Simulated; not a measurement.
# C₅H₈: one molecule under many settings, part 2 of 2

Gaussian basis; the settings change from run to run. The steps go on from the part before.

## 6. B2PLYP/cc-pVTZ-DK

Options: a grid of angular degree 47, high accuracy, the search for lower states set to off.

in.yaml reads:

```yaml
crystal:
  periodic: [false, false, false]
  atoms:
    - {symbol: C, position_ang: [-1.966819, -1.121858, -0.028587]}
    - {symbol: C, position_ang: [-1.085381, -0.129745, -0.000610]}
    - {symbol: C, position_ang: [0.372069, -0.292077, -0.008436]}
    - {symbol: C, position_ang: [1.225293, 0.720674, -0.727350]}
    - {symbol: C, position_ang: [1.229007, 0.678712, 0.762047]}
    - {symbol: H, position_ang: [-3.032986, -0.931291, -0.020952]}
    - {symbol: H, position_ang: [-1.650297, -2.159565, -0.060286]}
    - {symbol: H, position_ang: [-1.444433, 0.898589, 0.030759]}
    - {symbol: H, position_ang: [0.720689, -1.319023, -0.038252]}
    - {symbol: H, position_ang: [0.714058, 1.542431, -1.214089]}
    - {symbol: H, position_ang: [2.096030, 0.356186, -1.257544]}
    - {symbol: H, position_ang: [0.720399, 1.471779, 1.296772]}
    - {symbol: H, position_ang: [2.102384, 0.285180, 1.266518]}
basis:
  gaussian: {orbitals: cc-pVTZ-DK, final_grid: {core_spheres: 20, valence_spheres: 16, degree: 47}}
hamiltonian: {xc: {name: B2PLYP}}
accuracy: high
scf: {lower_state_search: off}
output: {forces: true}
```

On the command line:

```bash
$ dft run in.yaml --threads 4 --pin off --events-out ev --progress --plain --max-ram 10444MiB
```

The program printed:

```text
Functional definition: B2PLYP
  name "B2PLYP"
  cite "Grimme, J. Chem. Phys. 124, 034108 (2006) doi:10.1063/1.2148954"
  cite "Becke, Phys. Rev. A 38, 3098 (1988) doi:10.1103/PhysRevA.38.3098"
  cite "Lee, Yang & Parr, Phys. Rev. B 37, 785 (1988) doi:10.1103/PhysRevB.37.785"
  parameter a = 0.53
  parameter c = 0.27
  exchange = (1 - a)*b88_x + a*exact_x
  correlation = (1 - c)*lyp_c + c*(mp2_os + mp2_ss)
these checks for a lower state are left out or cut short: starts, cluster_reference, orbital_swaps, neighbouring_geometries, increment
4718 factors; integrals over basis functions are off by at most 2.5e-8 eV
mean field evaluation 1: about -5299.3765 eV, gradient 5.0e1 eV
mean field evaluation 2: about -5299.5654 eV, gradient 5.0e1 eV
mean field evaluation 4: about -5305.4736 eV, gradient 4.6e0 eV
mean field evaluation 8: about -5305.5286 eV, gradient 3.8e-1 eV
mean field evaluation 16: about -5305.5289 eV, gradient 1.1e-4 eV
mean field -5305.52891331 eV, -194.9745913474 hartree, gradient 5.9e-8 eV, S^2 0.000000; 0 other end points of the search recorded, 0 dependent functions left out
5 core orbitals not correlated: weight in the atoms' cores, before any rotation towards them, 1.000 or more for the frozen orbitals, at most 0.000 for the correlated occupied ones
reference -5305.52894415 eV, -194.9745924807 hartree; 14, 14 occupied and 243, 243 virtual orbitals, 4718 factors
second order -27.44512378 eV of doubles, -0.00000000 eV of singles
the calculation of the forces begins
Total energy: -5312.93912757 eV, -195.2469116986 hartree
Relativity: scalar
Atom 0 at    -1.966819    -1.121858    -0.028587 Å, force    -0.247605    -0.269899    -0.007710 eV/Å
Atom 1 at    -1.085381    -0.129745    -0.000610 Å, force    -0.040515     0.293408     0.009043 eV/Å
Atom 2 at     0.372069    -0.292077    -0.008436 Å, force    -0.004993    -0.320834    -0.009145 eV/Å
Atom 3 at     1.225293     0.720674    -0.727350 Å, force     0.137880     0.150874    -0.380088 eV/Å
Atom 4 at     1.229007     0.678712     0.762047 Å, force     0.139060     0.129572     0.387371 eV/Å
Atom 5 at    -3.032986    -0.931291    -0.020952 Å, force     0.123754    -0.022936    -0.000702 eV/Å
Atom 6 at    -1.650297    -2.159565    -0.060286 Å, force    -0.037333     0.122044     0.004056 eV/Å
Atom 7 at    -1.444433     0.898589     0.030759 Å, force     0.033407    -0.119974    -0.003839 eV/Å
Atom 8 at     0.720689    -1.319023    -0.038252 Å, force    -0.037386     0.115887     0.003068 eV/Å
Atom 9 at     0.714058     1.542431    -1.214089 Å, force     0.061863    -0.091882     0.054127 eV/Å
Atom 10 at     2.096030     0.356186    -1.257544 Å, force    -0.094442     0.049780     0.061835 eV/Å
Atom 11 at     0.720399     1.471779     1.296772 Å, force     0.061303    -0.088862    -0.059439 eV/Å
Atom 12 at     2.102384     0.285180     1.266518 Å, force    -0.094992     0.052822    -0.058576 eV/Å
Dipole moment:     0.106998     0.041034     0.000884 e Å
Checks for a lower state left out: starts, cluster_reference, orbital_swaps, neighbouring_geometries, increment
```

Wall time 47 s (4 threads of Intel Xeon Platinum 8259CL at 2.50GHz, shared host); peak memory 2.1 GiB.

Largest force 0.432 eV/Å, dipole 0.55 D.

## 7. BLYP/def2-mTZVP

Options: coordinates scaled by 1.05, density fitting with def2-universal-jkfit, a grid of angular degree 23, relativity set to scalar, the search for lower states set to full.

in.yaml reads:

```yaml
crystal:
  periodic: [false, false, false]
  atoms:
    - {symbol: C, position_ang: [-2.065160, -1.177951, -0.030017]}
    - {symbol: C, position_ang: [-1.139651, -0.136233, -0.000640]}
    - {symbol: C, position_ang: [0.390672, -0.306681, -0.008858]}
    - {symbol: C, position_ang: [1.286557, 0.756707, -0.763717]}
    - {symbol: C, position_ang: [1.290457, 0.712648, 0.800149]}
    - {symbol: H, position_ang: [-3.184636, -0.977855, -0.021999]}
    - {symbol: H, position_ang: [-1.732812, -2.267543, -0.063300]}
    - {symbol: H, position_ang: [-1.516655, 0.943518, 0.032297]}
    - {symbol: H, position_ang: [0.756723, -1.384974, -0.040165]}
    - {symbol: H, position_ang: [0.749761, 1.619552, -1.274793]}
    - {symbol: H, position_ang: [2.200832, 0.373996, -1.320422]}
    - {symbol: H, position_ang: [0.756419, 1.545368, 1.361611]}
    - {symbol: H, position_ang: [2.207504, 0.299439, 1.329844]}
basis:
  gaussian: {orbitals: def2-mTZVP, fitting: {mean_field: def2-universal-jkfit}, final_grid: {core_spheres: 8, valence_spheres: 7, degree: 23}}
hamiltonian: {xc: {name: BLYP}, pseudopotentials: {relativity: scalar}}
scf: {lower_state_search: full}
output: {forces: true}
```

Same command.

The program printed:

```text
Functional definition: BLYP
  name "BLYP"
  cite "Becke, Phys. Rev. A 38, 3098 (1988) doi:10.1103/PhysRevA.38.3098"
  cite "Lee, Yang & Parr, Phys. Rev. B 37, 785 (1988) doi:10.1103/PhysRevB.37.785"
  parameter beta = 0.0042
  parameter a = 0.04918
  parameter b = 0.132
  parameter c = 0.2533
  parameter d = 0.349
  exchange = b88_x(beta = beta)
  correlation = lyp_c(a = a, b = b, c = c, d = d)
519 factors; integrals over basis functions are off by at most 4.0e-1 eV
mean field evaluation 1: about -5298.7120 eV, gradient 7.7e1 eV
mean field evaluation 2: about -5298.7154 eV, gradient 7.7e1 eV
mean field evaluation 4: about -5312.9793 eV, gradient 2.0e1 eV
mean field evaluation 8: about -5314.0386 eV, gradient 1.5e-1 eV
mean field evaluation 16: about -5314.0391 eV, gradient 2.2e-5 eV
mean field -5314.03913569 eV, -195.2873362516 hartree, gradient 2.2e-5 eV, S^2 0.000000; 0 other end points of the search recorded, 0 dependent functions left out
the calculation of the forces begins
reference -5314.03943008 eV, -195.2873470703 hartree; 19, 19 occupied and 100, 100 virtual orbitals, 519 factors
Total energy: -5314.03943008 eV, -195.2873470703 hartree
Relativity: scalar
Atom 0 at    -2.065160    -1.177951    -0.030017 Å, force     0.853579     0.883202     0.024661 eV/Å
Atom 1 at    -1.139651    -0.136233    -0.000640 Å, force    -0.596319    -0.846380    -0.024498 eV/Å
Atom 2 at     0.390672    -0.306681    -0.008858 Å, force    -0.008323     0.281111     0.007546 eV/Å
Atom 3 at     1.286557     0.756707    -0.763717 Å, force    -0.162278    -0.169439     0.445797 eV/Å
Atom 4 at     1.290457     0.712648     0.800149 Å, force    -0.165509    -0.143592    -0.455036 eV/Å
Atom 5 at    -3.184636    -0.977855    -0.021999 Å, force     1.409497    -0.239125    -0.009535 eV/Å
Atom 6 at    -1.732812    -2.267543    -0.063300 Å, force    -0.417825     1.368301     0.041943 eV/Å
Atom 7 at    -1.516655     0.943518     0.032297 Å, force     0.462321    -1.337858    -0.040965 eV/Å
Atom 8 at     0.756723    -1.384974    -0.040165 Å, force    -0.450429     1.333045     0.038565 eV/Å
Atom 9 at     0.749761     1.619552    -1.274793 Å, force     0.667174    -1.061685     0.639128 eV/Å
Atom 10 at     2.200832     0.373996    -1.320422 Å, force    -1.125814     0.459214     0.696530 eV/Å
Atom 11 at     0.756419     1.545368     1.361611 Å, force     0.663442    -1.024098    -0.700187 eV/Å
Atom 12 at     2.207504     0.299439     1.329844 Å, force    -1.129515     0.497302    -0.663948 eV/Å
Dipole moment:     0.111537     0.045537     0.000974 e Å
```

Wall time 0.75 s (4 threads of Intel Xeon Platinum 8259CL at 2.50GHz, shared host); peak memory 0.46 GiB.

Largest force 1.431 eV/Å, dipole 0.58 D.

## 8. B2GP-PLYP/def2-mTZVPP

Options: charge +1, multiplicity 2, finite nuclei, a point charge of 2.00 e beside it.

in.yaml reads:

```yaml
crystal:
  periodic: [false, false, false]
  atoms:
    - {symbol: C, position_ang: [-1.966819, -1.121858, -0.028587]}
    - {symbol: C, position_ang: [-1.085381, -0.129745, -0.000610]}
    - {symbol: C, position_ang: [0.372069, -0.292077, -0.008436]}
    - {symbol: C, position_ang: [1.225293, 0.720674, -0.727350]}
    - {symbol: C, position_ang: [1.229007, 0.678712, 0.762047]}
    - {symbol: H, position_ang: [-3.032986, -0.931291, -0.020952]}
    - {symbol: H, position_ang: [-1.650297, -2.159565, -0.060286]}
    - {symbol: H, position_ang: [-1.444433, 0.898589, 0.030759]}
    - {symbol: H, position_ang: [0.720689, -1.319023, -0.038252]}
    - {symbol: H, position_ang: [0.714058, 1.542431, -1.214089]}
    - {symbol: H, position_ang: [2.096030, 0.356186, -1.257544]}
    - {symbol: H, position_ang: [0.720399, 1.471779, 1.296772]}
    - {symbol: H, position_ang: [2.102384, 0.285180, 1.266518]}
basis:
  gaussian: {orbitals: def2-mTZVPP, nuclear_model: gaussian, point_charges: [{charge: 2.00, position_ang: [6.445, -0.359, -0.905]}]}
total_charge: 1
magnetization: {spin_polarized: true, initial_magnetization: 1}
hamiltonian: {xc: {name: B2GP-PLYP}}
```

The command is unchanged.

The program printed:

```text
Functional definition: B2GP-PLYP
  name "B2GP-PLYP"
  cite "Karton, Tarnopolsky, Lamère, Schatz & Martin, J. Phys. Chem. A 112, 12868 (2008) doi:10.1021/jp801805p"
  cite "Becke, Phys. Rev. A 38, 3098 (1988) doi:10.1103/PhysRevA.38.3098"
  cite "Lee, Yang & Parr, Phys. Rev. B 37, 785 (1988) doi:10.1103/PhysRevB.37.785"
  parameter a = 0.65
  parameter c = 0.36
  exchange = (1 - a)*b88_x + a*exact_x
  correlation = (1 - c)*lyp_c + c*(mp2_os + mp2_ss)
1267 factors; integrals over basis functions are off by at most 1.3e-3 eV
mean field evaluation 1: about -5280.2212 eV, gradient 4.0e1 eV
mean field evaluation 2: about -5280.2275 eV, gradient 4.0e1 eV
mean field evaluation 4: about -5287.5811 eV, gradient 5.1e0 eV
mean field evaluation 8: about -5287.7206 eV, gradient 2.4e-1 eV
mean field evaluation 16: about -5287.7229 eV, gradient 1.2e-3 eV
mean field -5287.72294678 eV, -194.3202341470 hartree, gradient 4.0e-6 eV, S^2 0.756241; 0 other end points of the search recorded, 0 dependent functions left out
5 core orbitals not correlated: weight in the atoms' cores, before any rotation towards them, 1.000 or more for the frozen orbitals, at most 0.000 for the correlated occupied ones
reference -5287.72306326 eV, -194.3202384275 hartree; 14, 13 occupied and 116, 117 virtual orbitals, 1267 factors
second order -21.09124945 eV of doubles, -0.00000000 eV of singles
Total energy: -5295.31591307 eV, -194.5992705111 hartree
```

It took 3.1 s on 4 threads of Intel Xeon Platinum 8259CL at 2.50GHz, shared host; peak memory 0.46 GiB.

⟨S²⟩ 0.756.

## 9. BLYP/x2c-TZVPPall

Set apart from the defaults: charge -1, multiplicity 2, a grid of angular degree 11, D3(BJ) with three-body dispersion.

Edit in.yaml of step 8 so:

```diff
@@ -17,5 +17,5 @@
 basis:
-  gaussian: {orbitals: def2-mTZVPP, nuclear_model: gaussian, point_charges: [{charge: 2.00, position_ang: [6.445, -0.359, -0.905]}]}
-total_charge: 1
+  gaussian: {orbitals: x2c-TZVPPall, final_grid: {core_spheres: 5, valence_spheres: 4, degree: 11}}
+total_charge: -1
 magnetization: {spin_polarized: true, initial_magnetization: 1}
-hamiltonian: {xc: {name: B2GP-PLYP}}
+hamiltonian: {xc: {name: BLYP}, dispersion: d3bjatm}
```

The command is unchanged.

The program printed:

```text
Functional definition: BLYP
  name "BLYP"
  cite "Becke, Phys. Rev. A 38, 3098 (1988) doi:10.1103/PhysRevA.38.3098"
  cite "Lee, Yang & Parr, Phys. Rev. B 37, 785 (1988) doi:10.1103/PhysRevB.37.785"
  parameter beta = 0.0042
  parameter a = 0.04918
  parameter b = 0.132
  parameter c = 0.2533
  parameter d = 0.349
  exchange = b88_x(beta = beta)
  correlation = lyp_c(a = a, b = b, c = c, d = d)
1372 factors; their error is unknown
mean field evaluation 1: about -5297.4600 eV, gradient 5.5e1 eV
mean field evaluation 2: about -5209.7080 eV, gradient 1.2e2 eV
mean field evaluation 4: about -5309.2949 eV, gradient 2.4e1 eV
mean field evaluation 8: about -5313.0029 eV, gradient 2.4e0 eV
mean field evaluation 16: about -5313.1017 eV, gradient 4.7e-1 eV
mean field evaluation 32: about -5313.0653 eV, gradient 3.5e-5 eV
mean field evaluation 64: about -5313.0620 eV, gradient 1.7e-2 eV
mean field -5313.06532932 eV, -195.2515495275 hartree, gradient 9.8e-6 eV, S^2 0.751613; 8 other end points of the search recorded, 0 dependent functions left out
reference -5313.06583596 eV, -195.2515681463 hartree; 20, 19 occupied and 247, 248 virtual orbitals, 1372 factors
Total energy: -5313.58436391 eV, -195.2706236967 hartree
Relativity: scalar
```

Run time: 15 s. Hardware: 4 threads of Intel Xeon Platinum 8259CL at 2.50GHz, shared host; peak memory 0.91 GiB.

⟨S²⟩ 0.752.

## 10. The runs in one table

```
                level  charge  multiplicity               geometry  functions  energy (eV)    time
      HF/ANO-RCC-VTZP       1             2   shaken, point charge        262    -5262.605    23 s
        HSE06/cc-pVDZ       0             1   scaled, point charge        110    -5304.570   4.1 s
        r2SCANh/6-31G       0             1                relaxed         61    -5309.038   2.3 s
       B97/def2-TZVPP       0             1                relaxed        267    -5314.296     7 s
    B2PLYP/cc-pVTZ-DK       0             1                relaxed        262    -5312.939    47 s
      BLYP/def2-mTZVP       0             1                 scaled        119    -5314.039  0.75 s
B2GP-PLYP/def2-mTZVPP       1             2  relaxed, point charge        135    -5295.316   3.1 s
    BLYP/x2c-TZVPPall      -1             2                relaxed        267    -5313.584    15 s
```

## 11. Outcome

This closing draws on all 2 parts.

| quantity | value |
| --- | --- |
| runs | 8 |
| quickest | BLYP/def2-mTZVP, 0.75 s |
| slowest | B2PLYP/cc-pVTZ-DK, 47 s |
| spread of total energies, same state and geometry | 5.3 eV |
| dipole, same state and geometry | 0.55 to 0.61 D |

In words: Run time spans a factor of 62, from BLYP/def2-mTZVP to B2PLYP/cc-pVTZ-DK. The jobs differ in tasks and options as well as level. The totals spread over 5 eV; they can't be compared across methods or bases. At the PBE0-D4/def2-TZVP geometry and in the same state, runs without warnings or point charges leave forces up to 0.73 eV/Å (r2SCANh/6-31G), against 1.4 eV/Å where the atoms were moved. At that geometry and state the dipole changes by 12 % between the lowest and highest value.
